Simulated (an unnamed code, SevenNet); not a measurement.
# Ladder of methods for the formation enthalpy of zinc-blende InSb

Reference value: -0.16 eV/atom (measured, 298 K, not corrected to a static lattice; as tabulated in Zhang et al. (2018), doi:10.1038/s41524-018-0065-z).

```json
[
 {"level (code)": "SevenNet-l3i5", "value (eV/atom)": "-0.113", "difference (eV/atom)": "+0.047"},
 {"level (code)": "LDA (unnamed code)", "value (eV/atom)": "-0.087", "difference (eV/atom)": "+0.073"},
 {"level (code)": "PBE (unnamed code)", "value (eV/atom)": "-0.126", "difference (eV/atom)": "+0.034"},
 {"level (code)": "PBE-D3(BJ) (unnamed code)", "value (eV/atom)": "-0.043", "difference (eV/atom)": "+0.117"},
 {"level (code)": "r²SCAN-D4 (unnamed code)", "value (eV/atom)": "-0.225", "difference (eV/atom)": "-0.065"},
 {"level (code)": "r²SCANh (unnamed code)", "value (eV/atom)": "-0.282", "difference (eV/atom)": "-0.122"},
 {"level (code)": "Hartree–Fock (unnamed code)", "value (eV/atom)": "-0.701", "difference (eV/atom)": "-0.541"}
]
```

Once the reference is moved by up to 0.030 eV/atom (a margin picked here for doubts on the reference and the settings, and for temperature and zero-point motion) and values within 0.010 eV/atom count as equal, the nearest can be PBE (+0.034 eV/atom) or r²SCAN-D4 (-0.065 eV/atom). Farthest off among them: Hartree–Fock (-0.541 eV/atom).

The measured value isn't corrected to a static lattice, so vibrations enter the comparison.  Density-functional levels without +SOC have no spin–orbit coupling, which shifts binding energies of heavy elements. Each level is taken at its own relaxed cell. Under Hartree–Fock, which lacks dispersion, the layers of the antimony reference drift apart (60.7 Å³/atom, against 31.7 Å³/atom under r²SCANh) and it becomes an insulator, so the Hartree–Fock value is taken against nearly separate layers, not against antimony as it is found. Cutoffs differ between the levels. The unnamed code's density-functional and Hartree–Fock values are scalar-relativistic unless marked +SOC, with PAW data made under PBE.

Machine-learned potentials (SevenNet-l3i5) are trained on DFT data: a solid inside that data is no test of them.

Differences are worked out from the printed values.

The unnamed code is a quantum-chemistry and plane-wave program.
